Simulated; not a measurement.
# NH3O (triplet): one geometry, many settings at distance N1–H4 along a hydrogen transfer = 1.493 Å

What do other methods and options give for NH3O (triplet) at this geometry, and how long do they take?

Program: an electronic-structure code, Gaussian basis. Level of theory: the settings change from run to run. These are calculated values, not measurements.

2 further runs of the same task are left out: 2 that didn't finish.

## 1. The system

The geometry derives from fragments relaxed apart (PBE0/def2-TZVP) and kept rigid, so it is no stationary point. A hydrogen atom is moved between rigid fragments.

5 atoms, charge 0, spin multiplicity 3.

Atoms are counted from 1 here; the program's logs count them from 0.

Bond lengths: N1–H2 1.012 Å, N1–H3 1.012 Å, H4–O5 1.070 Å. Angles: H2–N1–H3 107.1°.

## 2. NEVPT4(SD)(2,6)/6-31G

Contents of in.yaml:

```yaml
crystal:
  periodic: [false, false, false]
  atoms:
    - {symbol: N, position_ang: [-1.268911, -0.017258, -0.026862]}
    - {symbol: H, position_ang: [-1.566191, 0.950575, -0.026861]}
    - {symbol: H, position_ang: [-1.566190, -0.419557, 0.853398]}
    - {symbol: H, position_ang: [0.224089, -0.017258, -0.026862]}
    - {symbol: O, position_ang: [1.294089, -0.017257, -0.026862]}
basis:
  gaussian: {orbitals: 6-31G}
magnetization: {spin_polarized: false, initial_magnetization: 2}
correlation: {method: fic_nevpt4_sd, electrons: outside_noble_gas, active_space: {window: {electrons: 2, orbitals: 6}, states: [{multiplicity: 3, weights: [0.5, 0.5, 1, 0.5]}], root: 1}}
```

Started as:

```bash
$ dft run in.yaml --threads 1 --pin off --events-out ev --progress --plain --max-ram 2393MiB
```

Standard output (excerpt; [...] marks lines left out):

```text
Functional definition: HF
  name "HF"
  cite "Fock, Z. Phys. 61, 126 (1930) doi:10.1007/BF01340294"
  parent pbe
[...]
499 factors; integrals over basis functions are off by at most 9.4e-8 eV
[...]
mean field -3561.49805834 eV, -130.8826395739 hartree, gradient 9.9e-7 eV, S^2 2.000000; 11 other end points of the search recorded, 0 dependent functions left out
reference -3561.49805834 eV, -130.8826395739 hartree; 10, 8 occupied and 14, 16 virtual orbitals, 499 factors
state -3561.12415580 eV, -130.8688989089 hartree
state -3551.59304346 eV, -130.5186369907 hartree
state -3549.81891264 eV, -130.4534388859 hartree
state -3547.17178106 eV, -130.3561585944 hartree
state -3561.12415580 eV, -130.8688989089 hartree; corrected -3567.11655095 eV, -131.0891153690 hartree
state -3551.59304346 eV, -130.5186369907 hartree; corrected -3557.75959970 eV, -130.7452537530 hartree
state -3549.81891264 eV, -130.4534388859 hartree; corrected -3555.76257110 eV, -130.6718643056 hartree
state -3547.17178106 eV, -130.3561585944 hartree; corrected -5225.90689486 eV, -192.0485361390 hartree
WARN: the results are in doubt because a perturber of the state at -3547.17178106 eV, -130.3561585944 hartree has the amplitude 297.60; its orbitals belong in the active space
Total energy: -3557.75959970 eV, -130.7452537530 hartree
In doubt: a perturber of the state at -3547.17178106 eV, -130.3561585944 hartree has the amplitude 297.60; its orbitals belong in the active space
```

Run time: 2.1 s. Hardware: 1 thread of Intel Xeon Platinum 8488C, shared host.

From the report: 26 determinants; active occupations (of the averaged states) 0.80, 0.40, 0.40, 0.36, 0.04, 0.00. Mind the lines of doubt at the end of the log.

## 3. CASCI(6,6)/STO-3G

Changes to in.yaml since step 2:

```diff
@@ -9,4 +9,5 @@
 basis:
-  gaussian: {orbitals: 6-31G}
+  gaussian: {orbitals: STO-3G}
 magnetization: {spin_polarized: false, initial_magnetization: 2}
-correlation: {method: fic_nevpt4_sd, electrons: outside_noble_gas, active_space: {window: {electrons: 2, orbitals: 6}, states: [{multiplicity: 3, weights: [0.5, 0.5, 1, 0.5]}], root: 1}}
+correlation: {active_space: {window: {electrons: 6, orbitals: 6}, fixed_orbitals: true}}
+scf: {lower_state_search: full}
```

Same command.

Standard output (excerpt; [...] marks lines left out):

```text
Functional definition: HF
  name "HF"
  cite "Fock, Z. Phys. 61, 126 (1930) doi:10.1007/BF01340294"
  parent pbe
[...]
167 factors; integrals over basis functions are off by at most 2.7e-5 eV
[...]
mean field -3515.30790613 eV, -129.1851827891 hartree, gradient 6.1e-6 eV, S^2 2.000000; 14 other end points of the search recorded, 0 dependent functions left out
reference -3515.30790613 eV, -129.1851827891 hartree; 10, 8 occupied and 3, 5 virtual orbitals, 167 factors
state -3515.33752286 eV, -129.1862711838 hartree
Total energy: -3515.33752286 eV, -129.1862711838 hartree
```

Run time: 0.36 s. Hardware: 1 thread of Intel Xeon Platinum 8488C, shared host.

From the report: 208 determinants; active occupations 2.00, 2.00, 1.00, 1.00, 0.00, 0.00.

## 4. CASSCF(2,5)/6-31G*

Changes to in.yaml since step 3:

```diff
@@ -9,5 +9,4 @@
 basis:
-  gaussian: {orbitals: STO-3G}
+  gaussian: {orbitals: "6-31G*"}
 magnetization: {spin_polarized: false, initial_magnetization: 2}
-correlation: {active_space: {window: {electrons: 6, orbitals: 6}, fixed_orbitals: true}}
-scf: {lower_state_search: full}
+correlation: {active_space: {window: {electrons: 2, orbitals: 5}, states: [{multiplicity: 3, weights: [0.5, 1, 1, 0.5]}]}}
```

The command is unchanged.

Standard output (excerpt; [...] marks lines left out):

```text
Functional definition: HF
  name "HF"
  cite "Fock, Z. Phys. 61, 126 (1930) doi:10.1007/BF01340294"
  parent pbe
[...]
608 factors; integrals over basis functions are off by at most 2.0e-7 eV
[...]
mean field -3562.39596331 eV, -130.9156369730 hartree, gradient 2.8e-6 eV, S^2 2.000000; 9 other end points of the search recorded, 0 dependent functions left out
reference -3562.39596331 eV, -130.9156369730 hartree; 10, 8 occupied and 26, 28 virtual orbitals, 608 factors
state -3561.93583046 eV, -130.8987274025 hartree
state -3552.50293383 eV, -130.5520748452 hartree
state -3550.75065405 eV, -130.4876797511 hartree
state -3547.60049841 eV, -130.3719136664 hartree
Total energy: -3552.67391744 eV, -130.5583583769 hartree
```

Wall time 2 s (1 thread of Intel Xeon Platinum 8488C, shared host).

From the report: 25 determinants; active occupations (of the averaged states) 0.83, 0.46, 0.33, 0.33, 0.05.

## 5. HF/def2-SVP

Changes to in.yaml since step 4:

```diff
@@ -9,4 +9,5 @@
 basis:
-  gaussian: {orbitals: "6-31G*"}
-magnetization: {spin_polarized: false, initial_magnetization: 2}
-correlation: {active_space: {window: {electrons: 2, orbitals: 5}, states: [{multiplicity: 3, weights: [0.5, 1, 1, 0.5]}]}}
+  gaussian: {orbitals: def2-SVP}
+magnetization: {spin_polarized: true, initial_magnetization: 2}
+hamiltonian: {xc: hf}
+output: {orbitals: {seedname: orbitals}}
```

Same command.

Standard output (excerpt; [...] marks lines left out):

```text
Functional definition: HF
  name "HF"
  cite "Fock, Z. Phys. 61, 126 (1930) doi:10.1007/BF01340294"
  parent pbe
[...]
429 factors; integrals over basis functions are off by at most 1.6e-3 eV
[...]
mean field -3560.03781863 eV, -130.8289767545 hartree, gradient 3.7e-6 eV, S^2 2.019079; 4 other end points of the search recorded, 0 dependent functions left out
reference -3560.03781863 eV, -130.8289767545 hartree; 10, 8 occupied and 33, 35 virtual orbitals, 429 factors
Total energy: -3560.03781863 eV, -130.8289767545 hartree
```

It took 0.66 s on 1 thread of Intel Xeon Platinum 8488C, shared host.

From the report: ⟨S²⟩ of the determinant 2.019 (pure triplet: 2.00).

## 6. CCSD on UHF/def2-mTZVP

Changes to in.yaml since step 5:

```diff
@@ -9,5 +9,4 @@
 basis:
-  gaussian: {orbitals: def2-SVP}
+  gaussian: {orbitals: def2-mTZVP}
 magnetization: {spin_polarized: true, initial_magnetization: 2}
-hamiltonian: {xc: hf}
-output: {orbitals: {seedname: orbitals}}
+correlation: {method: ccsd, electrons: outside_noble_gas}
```

Same command.

Standard output (excerpt; [...] marks lines left out):

```text
Functional definition: HF
  name "HF"
  cite "Fock, Z. Phys. 61, 126 (1930) doi:10.1007/BF01340294"
  parent pbe
[...]
474 factors; integrals over basis functions are off by at most 1.2e-3 eV
[...]
mean field -3564.18490726 eV, -130.9813794505 hartree, gradient 2.7e-6 eV, S^2 2.023094; 13 other end points of the search recorded, 0 dependent functions left out
determinant -3564.18490726 eV, -130.9813794505 hartree, with singles and doubles -3573.50301826 eV, -131.3238137138 hartree
determinant -3564.16992650 eV, -130.9808289177 hartree, with singles and doubles -3573.48681791 eV, -131.3232183617 hartree
determinant -3562.11902550 eV, -130.9054596961 hartree, with singles and doubles -3571.54084780 eV, -131.2517052794 hartree
determinant -3562.11187025 eV, -130.9051967455 hartree, with singles and doubles -3571.54384938 eV, -131.2518155852 hartree
determinant -3561.31697832 eV, -130.8759850060 hartree, with singles and doubles -3570.52446198 eV, -131.2143537894 hartree
determinant -3564.18490726 eV, -130.9813794505 hartree, with singles and doubles -3573.51030180 eV, -131.3240813790 hartree
determinant -3564.16992650 eV, -130.9808289177 hartree, with singles and doubles -3573.49397047 eV, -131.3234812136 hartree
2 core orbitals not correlated: weight in the atoms' cores, before any rotation towards them, 1.000 or more for the frozen orbitals, at most 0.000 for the correlated occupied ones
reference -3564.18490726 eV, -130.9813794505 hartree; 8, 6 occupied and 42, 44 virtual orbitals, 474 factors
second order -8.48717511 eV of doubles, -0.00000000 eV of singles
cycle   1  -9.32539387 eV  change    6.7e-7 eV  update   2.6e-6
Total energy: -3573.51030113 eV, -131.3240813544 hartree
```

Wall time 7 s (1 thread of Intel Xeon Platinum 8488C, shared host).

From the report: ⟨S²⟩ of the determinant 2.023 (pure triplet: 2.00); correlation -9.3254 eV; T1 0.017; largest double amplitude 0.03.

## 7. HF/STO-3G

Changes to in.yaml since step 6:

```diff
@@ -9,4 +9,5 @@
 basis:
-  gaussian: {orbitals: def2-mTZVP}
+  gaussian: {orbitals: STO-3G}
 magnetization: {spin_polarized: true, initial_magnetization: 2}
-correlation: {method: ccsd, electrons: outside_noble_gas}
+hamiltonian: {xc: hf}
+output: {orbitals: {seedname: orbitals}}
```

Launched as before.

Standard output:

```text
Functional definition: HF
  name "HF"
  cite "Fock, Z. Phys. 61, 126 (1930) doi:10.1007/BF01340294"
  parent pbe
  exchange = exact_x
  correlation = 0
167 factors; integrals over basis functions are off by at most 2.7e-5 eV
mean field evaluation 1: about -3514.5364 eV, gradient 9.1e0 eV
mean field evaluation 2: about -3514.5903 eV, gradient 9.1e0 eV
mean field evaluation 4: about -3515.4906 eV, gradient 7.9e-1 eV
mean field evaluation 8: about -3515.4982 eV, gradient 6.3e-2 eV
mean field evaluation 16: about -3515.4962 eV, gradient 2.8e-2 eV
mean field evaluation 32: about -3515.4962 eV, gradient 2.8e-2 eV
mean field evaluation 64: about -3515.4941 eV, gradient 1.4e-3 eV
mean field -3515.49828913 eV, -129.1921792353 hartree, gradient 7.3e-6 eV, S^2 2.029947; 3 other end points of the search recorded, 0 dependent functions left out
reference -3515.49828913 eV, -129.1921792353 hartree; 10, 8 occupied and 3, 5 virtual orbitals, 167 factors
Total energy: -3515.49828913 eV, -129.1921792353 hartree
```

Wall time 0.12 s (1 thread of Intel Xeon Platinum 8488C, shared host).

From the report: ⟨S²⟩ of the determinant 2.030 (pure triplet: 2.00).

## 8. CCSD on ROHF/cc-pVDZ

Changes to in.yaml since step 7:

```diff
@@ -9,5 +9,5 @@
 basis:
-  gaussian: {orbitals: STO-3G}
-magnetization: {spin_polarized: true, initial_magnetization: 2}
-hamiltonian: {xc: hf}
-output: {orbitals: {seedname: orbitals}}
+  gaussian: {orbitals: cc-pVDZ}
+magnetization: {spin_polarized: false, initial_magnetization: 2}
+correlation: {method: ccsd, electrons: valence, diis_vectors: 4}
+output: {forces: true}
```

Launched as before.

Standard output (excerpt; [...] marks lines left out):

```text
Functional definition: HF
  name "HF"
  cite "Fock, Z. Phys. 61, 126 (1930) doi:10.1007/BF01340294"
  parent pbe
[...]
393 factors; integrals over basis functions are off by at most 1.5e-3 eV
[...]
mean field -3563.00933842 eV, -130.9381780926 hartree, gradient 2.8e-6 eV, S^2 2.000000; 12 other end points of the search recorded, 0 dependent functions left out
[...]
determinant -3563.00933842 eV, -130.9381780926 hartree, with singles and doubles -3572.37754806 eV, -131.2824534466 hartree
determinant -3562.99769758 eV, -130.9377502994 hartree, with singles and doubles -3572.36492848 eV, -131.2819896857 hartree
determinant -3560.94528291 eV, -130.8623254514 hartree, with singles and doubles -3570.37024619 eV, -131.2086864637 hartree
determinant -3560.93918153 eV, -130.8621012298 hartree, with singles and doubles -3570.37616520 eV, -131.2089039834 hartree
[...]
reference -3563.00933842 eV, -130.9381780926 hartree; 8, 6 occupied and 33, 35 virtual orbitals, 393 factors
second order -8.31338048 eV of doubles, -0.15739473 eV of singles
cycle   1  -9.37448454 eV  change   -1.5e-6 eV  update   4.7e-6
[...]
cycle   4  -9.37448450 eV  change    4.2e-9 eV  update   2.8e-9
[...]
Total energy: -3572.38382292 eV, -131.2826840436 hartree
Atom 0 at    -1.268911    -0.017258    -0.026862 Å, force     0.062373    -0.626632    -0.975359 eV/Å
Atom 1 at    -1.566191     0.950575    -0.026861 Å, force    -0.435033     0.888598     0.224712 eV/Å
Atom 2 at    -1.566190    -0.419557     0.853398 Å, force    -0.435032    -0.164985     0.901599 eV/Å
Atom 3 at     0.224089    -0.017258    -0.026862 Å, force     2.381720    -0.203411    -0.316614 eV/Å
Atom 4 at     1.294089    -0.017257    -0.026862 Å, force    -1.574028     0.106431     0.165662 eV/Å
Dipole moment:    -0.712252     0.173907     0.270689 e Å
```

Run time: 10 s. Hardware: 1 thread of Intel Xeon Platinum 8488C, shared host.

From the report: correlation -9.3745 eV; T1 0.026; largest double amplitude 0.05.

## 9. BCCD(T) on UHF/6-31G*

Changes to in.yaml since step 8:

```diff
@@ -9,5 +9,6 @@
 basis:
-  gaussian: {orbitals: cc-pVDZ}
-magnetization: {spin_polarized: false, initial_magnetization: 2}
-correlation: {method: ccsd, electrons: valence, diis_vectors: 4}
+  gaussian: {orbitals: "6-31G*"}
+magnetization: {spin_polarized: true, initial_magnetization: 2}
+correlation: {method: bccd_t, electrons: all}
+scf: {lower_state_search: off}
 output: {forces: true}
```

Same command.

Standard output (excerpt; [...] marks lines left out):

```text
Functional definition: HF
  name "HF"
  cite "Fock, Z. Phys. 61, 126 (1930) doi:10.1007/BF01340294"
  parent pbe
[...]
358 factors; integrals over basis functions are off by at most 7.0e-4 eV
[...]
mean field -3562.65703002 eV, -130.9252309976 hartree, gradient 2.9e-6 eV, S^2 2.020967; 0 other end points of the search recorded, 0 dependent functions left out
reference -3562.65703002 eV, -130.9252309976 hartree; 10, 8 occupied and 26, 28 virtual orbitals, 358 factors
second order -7.80017347 eV of doubles, -0.00000000 eV of singles
cycle   1  -8.39776373 eV  change   -6.0e-1 eV  update   5.6e-2
[...]
cycle  29  -8.65161964 eV  change  -5.5e-10 eV  update   5.7e-9
perturbative correction -0.12945771 eV, -0.0047574832 hartree
[...]
the multipliers restart with 30 DIIS vectors
[...]
Total energy: -3571.43810738 eV, -131.2479296384 hartree
Atom 0 at    -1.268911    -0.017258    -0.026862 Å, force    -0.191848    -0.437549    -0.681050 eV/Å
Atom 1 at    -1.566191     0.950575    -0.026861 Å, force    -0.389747     0.757073     0.122543 eV/Å
Atom 2 at    -1.566190    -0.419557     0.853398 Å, force    -0.389747    -0.203238     0.739507 eV/Å
Atom 3 at     0.224089    -0.017258    -0.026862 Å, force     2.179232    -0.226417    -0.352423 eV/Å
Atom 4 at     1.294089    -0.017257    -0.026862 Å, force    -1.207889     0.110132     0.171423 eV/Å
Dipole moment:    -0.737744     0.199383     0.310342 e Å
Checks for a lower state left out: starts, cluster_reference, orbital_swaps, neighbouring_geometries, increment
```

Run time: 39 s. Hardware: 1 thread of Intel Xeon Platinum 8488C, shared host.

From the report: ⟨S²⟩ of the determinant 2.021 (pure triplet: 2.00); correlation -8.7811 eV; largest double amplitude 0.04.

## 10. The runs in one table

Where basis and cores are those of an earlier UCCSDT(Q)/cc-pVDZ run (-3572.5763 eV), and the state is the same kind, the miss against it is given. † marks a result that the program doubts.

```csv
level,correlated,functions,energy (eV),from UCCSDT(Q) (meV),time
"NEVPT4(SD)(2,6)/6-31G (excited root 1 of an average) †",outside noble gas,24,-3557.7596,,2.1 s
"CASCI(6,6)/STO-3G",,13,-3515.3375,,0.36 s
"CASSCF(2,5)/6-31G* (mean of several states)",,36,-3552.6739,,2 s
HF/def2-SVP,,43,-3560.0378,,0.66 s
CCSD on UHF/def2-mTZVP,outside noble gas,52,-3573.5103,,7 s
HF/STO-3G,,13,-3515.4983,,0.12 s
CCSD on ROHF/cc-pVDZ,valence,43,-3572.3838,192.5,10 s
BCCD(T) on UHF/6-31G*,all,36,-3571.4381,,39 s
```

## 11. Results

| quantity | value |
| --- | --- |
| runs | 8 |
| quickest | HF/STO-3G, 0.12 s |
| slowest | BCCD(T) on UHF/6-31G*, 39 s |

What this shows: Total energies in different bases, with other cores or another treatment of relativity can't be set against each other. BCCD(T) on UHF/6-31G* took 321 times as long as HF/STO-3G; the jobs differ in more than the method.
